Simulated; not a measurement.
# PHS2 (singlet): correlated methods under varied settings, part 2 of 2

Gaussian basis; the settings change from run to run.

### 9 MRCISD+Q(12,8)/STO-3G

Contents of in.yaml:

```yaml
crystal:
  periodic: [false, false, false]
  atoms:
    - {symbol: S, position_ang: [0.000000, -0.399526, 1.621692]}
    - {symbol: P, position_ang: [0.000000, 0.793617, -0.099452]}
    - {symbol: S, position_ang: [0.000000, -0.387621, -1.602981]}
    - {symbol: H, position_ang: [0.000000, 0.653370, 2.460901]}
basis:
  gaussian: {orbitals: STO-3G}
correlation: {method: fic_mrcisd_q, electrons: valence, active_space: {window: {electrons: 12, orbitals: 8}}}
accuracy: high
```

Launch:

```bash
$ dft run in.yaml --threads 1 --pin off --events-out ev --progress --plain --max-ram 2393MiB
```

The program printed:

```text
Functional definition: HF
  name "HF"
  cite "Fock, Z. Phys. 61, 126 (1930) doi:10.1007/BF01340294"
  parent pbe
  exchange = exact_x
  correlation = 0
511 factors; integrals over basis functions are off by at most 1.4e-8 eV
mean field evaluation 1: about -30577.2362 eV, gradient 2.5e1 eV
mean field evaluation 2: about -30577.2842 eV, gradient 2.5e1 eV
mean field evaluation 4: about -30580.4279 eV, gradient 1.4e0 eV
mean field evaluation 8: about -30580.4605 eV, gradient 1.5e-4 eV
mean field evaluation 16: about -30580.4012 eV, gradient 2.9e0 eV
mean field -30580.45881565 eV, -1123.8111332956 hartree, gradient 4.7e-8 eV, S^2 0.000000; 1 other end points of the search recorded, 0 dependent functions left out; unrestricted orbitals would lower it
reference -30580.45881565 eV, -1123.8111332956 hartree; 24, 24 occupied and 4, 4 virtual orbitals, 511 factors
state -30582.60554447 eV, -1123.8900241246 hartree
contracted CI cycle   1: correlation 0.00000000 eV, 0.0000000000 hartree, residual 7.13e0 eV
contracted CI cycle   2: correlation -1.38828485 eV, -0.0510185272 hartree, residual 1.62e0 eV
contracted CI cycle   3: correlation -1.47173887 eV, -0.0540854058 hartree, residual 4.22e-1 eV
contracted CI cycle   4: correlation -1.47726332 eV, -0.0542884257 hartree, residual 1.25e-1 eV
contracted CI cycle   5: correlation -1.47772242 eV, -0.0543052972 hartree, residual 3.48e-2 eV
contracted CI cycle   6: correlation -1.47775712 eV, -0.0543065723 hartree, residual 9.06e-3 eV
contracted CI cycle   7: correlation -1.47775929 eV, -0.0543066521 hartree, residual 2.53e-3 eV
contracted CI cycle   8: correlation -1.47775947 eV, -0.0543066587 hartree, residual 6.55e-4 eV
contracted CI cycle   9: correlation -1.47775948 eV, -0.0543066591 hartree, residual 1.62e-4 eV
contracted CI cycle  10: correlation -1.47775948 eV, -0.0543066591 hartree, residual 4.65e-5 eV
contracted CI cycle  11: correlation -1.47775948 eV, -0.0543066591 hartree, residual 1.29e-5 eV
contracted CI cycle  12: correlation -1.47775948 eV, -0.0543066591 hartree, residual 3.90e-6 eV
state -30582.60554447 eV, -1123.8900241246 hartree; corrected -30584.15697704 eV, -1123.9470382201 hartree
state -30582.34478921 eV, -1123.8804415455 hartree
contracted CI cycle   1: correlation 0.00000000 eV, 0.0000000000 hartree, residual 7.61e0 eV
contracted CI cycle   2: correlation -1.54277038 eV, -0.0566957659 hartree, residual 1.79e0 eV
contracted CI cycle   3: correlation -1.64699133 eV, -0.0605258150 hartree, residual 6.92e-1 eV
contracted CI cycle   4: correlation -1.66292904 eV, -0.0611115150 hartree, residual 2.23e-1 eV
contracted CI cycle   5: correlation -1.66453271 eV, -0.0611704488 hartree, residual 7.12e-2 eV
contracted CI cycle   6: correlation -1.66470953 eV, -0.0611769469 hartree, residual 2.44e-2 eV
contracted CI cycle   7: correlation -1.66472888 eV, -0.0611776581 hartree, residual 8.77e-3 eV
contracted CI cycle   8: correlation -1.66473119 eV, -0.0611777428 hartree, residual 3.14e-3 eV
contracted CI cycle   9: correlation -1.66473147 eV, -0.0611777531 hartree, residual 1.03e-3 eV
contracted CI cycle  10: correlation -1.66473150 eV, -0.0611777541 hartree, residual 3.25e-4 eV
contracted CI cycle  11: correlation -1.66473150 eV, -0.0611777542 hartree, residual 9.44e-5 eV
contracted CI cycle  12: correlation -1.66473150 eV, -0.0611777542 hartree, residual 3.64e-5 eV
contracted CI cycle  13: correlation -1.66473150 eV, -0.0611777542 hartree, residual 1.48e-5 eV
contracted CI cycle  14: correlation -1.66473150 eV, -0.0611777542 hartree, residual 6.32e-6 eV
state -30582.34478921 eV, -1123.8804415455 hartree; corrected -30584.10170529 eV, -1123.9450070206 hartree
state -30582.60554447 eV, -1123.8900241246 hartree; corrected -30584.15697704 eV, -1123.9470382201 hartree
state -30582.54752450 eV, -1123.8878919301 hartree
contracted CI cycle   1: correlation 0.00000000 eV, 0.0000000000 hartree, residual 7.58e0 eV
contracted CI cycle   2: correlation -1.47762262 eV, -0.0543016295 hartree, residual 1.58e0 eV
contracted CI cycle   3: correlation -1.54712984 eV, -0.0568559729 hartree, residual 4.35e-1 eV
contracted CI cycle   4: correlation -1.55229379 eV, -0.0570457446 hartree, residual 1.08e-1 eV
contracted CI cycle   5: correlation -1.55260787 eV, -0.0570572867 hartree, residual 3.48e-2 eV
contracted CI cycle   6: correlation -1.55264059 eV, -0.0570584892 hartree, residual 1.43e-2 eV
contracted CI cycle   7: correlation -1.55264694 eV, -0.0570587226 hartree, residual 6.51e-3 eV
contracted CI cycle   8: correlation -1.55264828 eV, -0.0570587718 hartree, residual 2.58e-3 eV
contracted CI cycle   9: correlation -1.55264845 eV, -0.0570587780 hartree, residual 8.47e-4 eV
contracted CI cycle  10: correlation -1.55264846 eV, -0.0570587786 hartree, residual 2.76e-4 eV
contracted CI cycle  11: correlation -1.55264847 eV, -0.0570587787 hartree, residual 9.16e-5 eV
contracted CI cycle  12: correlation -1.55264847 eV, -0.0570587787 hartree, residual 2.68e-5 eV
contracted CI cycle  13: correlation -1.55264847 eV, -0.0570587787 hartree, residual 8.09e-6 eV
state -30582.54752450 eV, -1123.8878919301 hartree; corrected -30584.16996389 eV, -1123.9475154780 hartree
state -30582.54752450 eV, -1123.8878919301 hartree; corrected -30584.16996389 eV, -1123.9475154780 hartree
the orbitals are reached from a further start. From the first start the search ends at -30582.60546768 eV, -1123.8900213026 hartree
WARN: the results are in doubt because another end's mean lies 0.058 eV lower, and its corrected mean 0.013 eV higher
Total energy: -30584.16996389 eV, -1123.9475154780 hartree
In doubt: another end's mean lies 0.058 eV lower, and its corrected mean 0.013 eV higher
```

It took 6.5 s on 1 thread of Arm Neoverse V2, shared host.

From the report: 394 determinants; active occupations 2.00, 1.99, 1.99, 1.99, 1.96, 1.83, 0.19, 0.05. The program marks this result as in doubt; its last lines say why.

### 10 BCCD(T) on UHF/6-31G*

in.yaml, as its differences from that of step 9:

```diff
@@ -8,4 +8,4 @@
 basis:
-  gaussian: {orbitals: STO-3G}
-correlation: {method: fic_mrcisd_q, electrons: valence, active_space: {window: {electrons: 12, orbitals: 8}}}
-accuracy: high
+  gaussian: {orbitals: "6-31G*"}
+magnetization: {spin_polarized: true, initial_magnetization: 0}
+correlation: {method: bccd_t, electrons: valence}
```

Same command.

The program printed:

```text
Functional definition: HF
  name "HF"
  cite "Fock, Z. Phys. 61, 126 (1930) doi:10.1007/BF01340294"
  parent pbe
  exchange = exact_x
  correlation = 0
531 factors; integrals over basis functions are off by at most 7.7e-4 eV
mean field evaluation 1: about -30919.4320 eV, gradient 1.4e1 eV
mean field evaluation 2: about -30919.5015 eV, gradient 1.4e1 eV
mean field evaluation 4: about -30921.0982 eV, gradient 1.7e0 eV
mean field evaluation 8: about -30921.1457 eV, gradient 2.0e-1 eV
mean field evaluation 16: about -30921.1585 eV, gradient 6.6e-1 eV
mean field evaluation 32: about -30921.1469 eV, gradient 9.5e-2 eV
mean field evaluation 64: about -30921.1653 eV, gradient 1.8e-1 eV
mean field evaluation 96: about -30920.0100 eV, gradient 2.4e-1 eV
mean field evaluation 128: about -30917.6742 eV, gradient 1.8e-3 eV
mean field evaluation 160: about -30919.7795 eV, gradient 1.6e0 eV
mean field evaluation 192: about -30921.0542 eV, gradient 2.4e-1 eV
mean field evaluation 224: about -30917.6693 eV, gradient 3.2e-1 eV
mean field -30921.16938589 eV, -1136.3320158101 hartree, gradient 8.5e-6 eV, S^2 0.212892; 8 other end points of the search recorded, 0 dependent functions left out
determinant -30921.16938589 eV, -1136.3320158101 hartree, with singles and doubles -30931.55092336 eV, -1136.7135302751 hartree
determinant -30920.01451811 eV, -1136.2895752020 hartree, with singles and doubles -30929.64737200 eV, -1136.6435760532 hartree
determinant -30917.67423886 eV, -1136.2035715257 hartree, with singles and doubles -30928.10829068 eV, -1136.5870158577 hartree
15 core orbitals not correlated: weight in the atoms' cores, before any rotation towards them, 1.000 or more for the frozen orbitals, at most 0.000 for the correlated occupied ones
reference -30921.16938589 eV, -1136.3320158101 hartree; 9, 9 occupied and 35, 35 virtual orbitals, 531 factors
second order -9.15998653 eV of doubles, -0.00000000 eV of singles
cycle   1  -10.35748002 eV  change    2.4e-2 eV  update   3.1e-2
cycle   2  -10.38349928 eV  change   -2.6e-2 eV  update   1.5e-2
cycle   3  -10.37234099 eV  change    1.1e-2 eV  update   1.2e-2
cycle   4  -10.37083338 eV  change    1.5e-3 eV  update   8.6e-3
cycle   5  -10.37229675 eV  change   -1.5e-3 eV  update   4.5e-3
cycle   6  -10.37010301 eV  change    2.2e-3 eV  update   1.6e-3
cycle   7  -10.37030701 eV  change   -2.0e-4 eV  update   6.7e-4
cycle   8  -10.37045982 eV  change   -1.5e-4 eV  update   3.4e-4
cycle   9  -10.37037007 eV  change    9.0e-5 eV  update   1.6e-4
cycle  10  -10.37032150 eV  change    4.9e-5 eV  update   6.4e-5
cycle  11  -10.37037293 eV  change   -5.1e-5 eV  update   3.1e-5
cycle  12  -10.37037964 eV  change   -6.7e-6 eV  update   1.5e-5
perturbative correction -0.49655438 eV, -0.0182480368 hartree
Total energy: -30932.03631990 eV, -1136.7313682692 hartree
```

Run time: 7.5 s. Hardware: 1 thread of Arm Neoverse V2, shared host.

From the report: ⟨S²⟩ of the determinant 0.213 (pure singlet: 0.00); correlation -10.8669 eV; largest double amplitude 0.09.

### 11 The runs in one table

 † marks a result that the program doubts.

| level | correlated | functions | energy (eV) | time |
| --- | --- | --- | --- | --- |
| CCSD on RHF/cc-pVDZ | outside noble gas | 59 | -30934.1275 | 1.1 s |
| MP2 on RHF/def2-mTZVP | all | 69 | -30935.4166 | 0.72 s |
| MP2 on UHF/cc-pVDZ | outside noble gas | 59 | -30933.0369 | 3.7 s |
| CCSDT on UHF/STO-3G | outside noble gas | 28 | -30584.1747 | 2.3 s |
| NEVPT4(SD)(8,7)/STO-3G † | all | 28 | -30584.1718 | 3.5 s |
| CCSD on RHF/6-31G | outside noble gas | 41 | -30922.6799 | 0.54 s |
| CASSCF(4,6)/STO-3G |  | 28 | -30582.4252 | 0.57 s |
| MRCISD+Q(12,8)/STO-3G † | valence | 28 | -30584.1700 | 6.5 s |
| BCCD(T) on UHF/6-31G* | valence | 59 | -30932.0363 | 7.5 s |

### 12 Results

What follows sums up all 2 parts.

```
quantity                         value
    runs                             9
quickest     CCSD on RHF/6-31G, 0.54 s
 slowest  BCCD(T) on UHF/6-31G*, 7.5 s
```

What this shows: Total energies in different bases, with other cores or another treatment of relativity can't be set against each other. BCCD(T) on UHF/6-31G* took 14 times as long as CCSD on RHF/6-31G; the jobs differ in more than the method.
